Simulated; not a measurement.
CH2Cl2F (charge -1), closed shell: at the end structure of a reaction step.

The input file, in.yaml:

```yaml
crystal:
  periodic: [false, false, false]
  atoms:
    - {symbol: Cl, position_ang: [-1.846854, -1.975951, 0.697296]}
    - {symbol: C, position_ang: [0.287115, 0.281667, -0.170939]}
    - {symbol: F, position_ang: [0.769060, 0.352082, -1.444441]}
    - {symbol: Cl, position_ang: [1.039246, 1.595316, 0.792816]}
    - {symbol: H, position_ang: [0.541979, -0.670926, 0.284726]}
    - {symbol: H, position_ang: [-0.790545, 0.417811, -0.159357]}
basis:
  gaussian: {orbitals: STO-3G}
total_charge: -1
hamiltonian: {xc: hf}
```

Command:

```bash
dft run in.yaml --threads 4 --pin off --events-out ev --progress --plain --max-ram 9574MiB
```

What the program printed:

```
Functional definition: HF
  name "HF"
  cite "Fock, Z. Phys. 61, 126 (1930) doi:10.1007/BF01340294"
  parent pbe
  exchange = exact_x
  correlation = 0
363 factors; integrals over basis functions are off by at most 3.3e-5 eV
mean field evaluation 1: about -28450.5020 eV, gradient 3.1e1 eV
mean field evaluation 2: about -28450.6303 eV, gradient 3.1e1 eV
mean field evaluation 4: about -28454.1181 eV, gradient 1.4e0 eV
mean field evaluation 8: about -28454.1262 eV, gradient 5.6e-4 eV
mean field -28454.12624336 eV, -1045.6698525440 hartree, gradient 5.2e-6 eV, S^2 0.000000; 0 other end points of the search recorded, 0 dependent functions left out
reference -28454.12624336 eV, -1045.6698525440 hartree; 26, 26 occupied and 4, 4 virtual orbitals, 363 factors
Total energy: -28454.12624336 eV, -1045.6698525440 hartree
```

Hardware: 4 CPU threads of an Arm Neoverse V2, shared host. Wall time about 0.1 s.
